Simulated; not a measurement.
According to PBE (plane waves, PAW), Na in the bcc (W type) structure (Im-3m) relaxes to a = 4.197 Å.

Electronic character: metallic (no gap).

An equation-of-state fit gives a bulk modulus of 7.8 GPa.

Measured, for comparison: a (Å) 4.214 [static lattice; 0 K; as given in Daniel Mejia-Rodriguez, S. B. Trickey, Physical review. B. (2018), arXiv:1807.09216] against 4.197; B₀ (GPa) 7.9 [static lattice; 0 K; as given in Daniel Mejia-Rodriguez, S. B. Trickey, Physical review. B. (2018), arXiv:1807.09216] against 7.8. The calculation is for a static lattice.

Symmetry was held in the PBE relaxation.

Potentials: the earlier of the program's two PAW sets.
